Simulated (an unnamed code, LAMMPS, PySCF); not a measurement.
# Ladder of methods for the bulk modulus of zinc-blende InP

Reference value: 72 GPa (measured, 0 K value with the zero-point phonon effect removed; as tabulated in Mejia-Rodriguez and Trickey (2018), arXiv:1807.09216).

Q: What do Vashishta InP.vashishta, PBE, rVV10, HSE06, CCSD(T) give, and how far is each from the reference?

A: 
```json
[
 {"level (code)": "Vashishta InP.vashishta (LAMMPS)", "value (GPa)": "72.3", "cell (Å³/atom)": "25.26", "error (%)": "+0.4"},
 {"level (code)": "PBE (unnamed code)", "value (GPa)": "59.5", "cell (Å³/atom)": "26.45", "error (%)": "-17.4"},
 {"level (code)": "rVV10 (unnamed code)", "value (GPa)": "58.5", "cell (Å³/atom)": "26.72", "error (%)": "-18.8"},
 {"level (code)": "HSE06 (unnamed code)", "value (GPa)": "69.3", "cell (Å³/atom)": "25.69", "error (%)": "-3.8"},
 {"level (code)": "CCSD(T) (PySCF)", "value (GPa)": "66.5 ± 2", "cell (Å³/atom)": "26.88", "error (%)": "-7.6"}
]
```

Once the reference is moved by up to 5.0 % (a margin picked here for doubts on the reference and the settings) and values within 1.7 % count as equal, the nearest can be Vashishta InP.vashishta (+0.4 %), HSE06 (-3.8 %) or CCSD(T) (-7.6 %). By the same margin the farthest can be rVV10 (-18.8 %) or PBE (-17.4 %).

A ± on a computed value is a rough bar: the spread of its extrapolation, a floor set from checks against published values, or a statistical error. The CCSD(T) run uses pseudopotentials made for Hartree–Fock and leaves the In 4d shell uncorrelated; its bar leaves out the errors of both, so its miss isn't that of CCSD(T) alone. Each level is taken at its own relaxed cell. Cutoffs and k meshes differ between the levels. The unnamed code's density-functional and Hartree–Fock values are scalar-relativistic unless marked +SOC, with PAW data made under PBE.

Empirical potentials (Vashishta InP.vashishta) are fitted to chosen data: where that held the value shown, agreement is built in, and what lay outside the fit can be far off.

Differences are worked out from the printed values.

The unnamed code is a program for electronic structure.
